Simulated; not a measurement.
# O³⁺ in [He] 2s2 2p1: an all-electron calculation

What are the levels of the oxygen ion O3+, how large are its shells, and how does its energy divide?

Program: a radial shooting solver on a logarithmic mesh, Libxc functionals. Level of theory: scalar-relativistic Kohn-Sham, LDA (Slater exchange, Perdew-Wang correlation), spin-polarised, spherical densities, finite nucleus; open shells are filled with parallel spins first. These are calculated values, not measurements, unless marked.

### Step 1. What is computed

```
element            : oxygen (Z = 8)
charge             : +3
electrons          : 5
configuration      : [He] 2s2 2p1
nuclear rms radius : 2.6991 fm
```

The outer shells:

O³⁺
```
[He] core
2s [↑↓]
2p [↑ ][  ][  ]
```

### Step 2. The calculation

The run's settings:

```text
Z 8
configuration [He] 2s2 2p1 3s0 3p0
relativity scalar-relativistic
functional lda,pw
spin polarised
nucleus finite rms 2.6991 fm
c 137.035999084
```

On the command line:

```console
python run_ks.py task.json out
```

This one command runs every case of the session in turn.

Q: Predict the outcome of this run.

As calculated:

| quantity | value |
| --- | --- |
| total energy | -70.72186 hartree |
| exchange-correlation share of it | 8.74 % |
| −T/E | 0.9980 |
| highest occupied level | 2p up, -66.336 eV |
| most extended occupied level | 2s down, <r> = 0.988 bohr |
| radius at density 0.001 e/bohr³ | 2.33 bohr |
| maxima of the radial density | 2 |
| ionisation energy, NIST | 77.414 (exp.) eV |

What this shows: The radial density shows 2 maxima for 2 occupied principal shells. The top level binds by 66.336 eV, 86 % of the NIST ionisation energy of 77.414 eV; the potential of a semilocal functional falls off too fast, so its top eigenvalue is too shallow. Open shells are spherical and high-spin; term and fine-structure splittings are not resolved.

**Sources of the measured values.**

From NIST: ionisation energy of O³⁺ 77.4135 eV.

The run behind this took 0.06 s on one thread of Intel Xeon Platinum 8488C. The host was shared, so the time is rough.
